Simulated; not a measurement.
**Computed properties of Sn**

Sn:
```
Sn
1.0
   -2.92916     2.92916     1.60730
    2.92916    -2.92916     1.60730
    2.92916     2.92916    -1.60730
Sn
2
Direct
  0.75000   0.25000   0.50000
  0.00000   0.00000   0.00000
```

Space group I4_1/amd (No. 141), β-Sn type; conventional cell a = 5.858 Å, b = 5.858 Å, c = 3.215 Å, α = 90.00°, β = 90.00°, γ = 90.00°.

Method: r²SCAN in a plane-wave PAW code. Structure relaxed to zero pressure with the same functional. Other levels are named where they apply.

Cell and energy:

* **Volume per atom**: 27.58 Å³
* **Density**: 7.15 g/cm³

Electronic structure:

* **Electronic character**: metallic (no gap)
* **Density of states at the Fermi level**: 0.44 states/eV per atom (mean over ±0.08 eV)
* **Gap with spin–orbit coupling**: none (metallic)

Mechanics:

Bulk modulus (Birch–Murnaghan fit): 53.8 GPa
Pressure derivative B′: 4.9
Elastic constants (relaxed ions, GPa): C11 = 78.5, C12 = 54.9, C13 = 34.0, C33 = 83.5, C44 = 27.0, C66 = 31.1
Mechanical stability: stable (all eigenvalues of C positive)
Hill bulk and shear moduli: 53.9 and 23.4 GPa
Young's modulus: 61.3 GPa
Poisson's ratio: 0.31
Debye temperature from the elastic constants: 199 K

Phonons:

- Highest zone-centre frequency: 126 cm^-1
- Zone-centre stability: no imaginary mode at Γ

Measured values beside these (the calculation is for a static lattice, so differences also hold thermal and zero-point effects unless the basis says static lattice):

```tsv
quantity	measured	r²SCAN	basis and source
B₀ (GPa)	57.0	53.8	temperature not stated; as given in Tao Chen, Fengbo Yuan, Jianchuan Liu et al., Physical Review Materials (2023), arXiv:2209.05059
C11 (GPa)	75.3	78.5	temperature not stated; as given in Daniel N. Blaschke, Journal of Physics and Chemistry of Solids (2018), arXiv:1804.01586
C12 (GPa)	61.6	54.9	temperature not stated; as given in Daniel N. Blaschke, Journal of Physics and Chemistry of Solids (2018), arXiv:1804.01586
C13 (GPa)	44.0	34.0	temperature not stated; as given in Daniel N. Blaschke, Journal of Physics and Chemistry of Solids (2018), arXiv:1804.01586
C33 (GPa)	95.5	83.5	temperature not stated; as given in Daniel N. Blaschke, Journal of Physics and Chemistry of Solids (2018), arXiv:1804.01586
C44 (GPa)	21.9	27.0	temperature not stated; as given in Daniel N. Blaschke, Journal of Physics and Chemistry of Solids (2018), arXiv:1804.01586
```

Symmetry was held in the r²SCAN relaxation. As this level gives no gap, shear constants depend on the k-mesh and smearing (Fermi–Dirac, 0.1 eV here). As this level gives no gap, phonon frequencies hold no LO–TO term and depend on the k-mesh and smearing (Fermi–Dirac, 0.1 eV here). Axis ratios of metals converge slowly with the k-mesh, so a and c are less sure than the volume. On the denser mesh and wider smearing of the elastic run this cell carries a stress of 0.5 GPa. Spin–orbit coupling is left out wherever it is not named.

Potentials: the later of the program's two PAW sets.
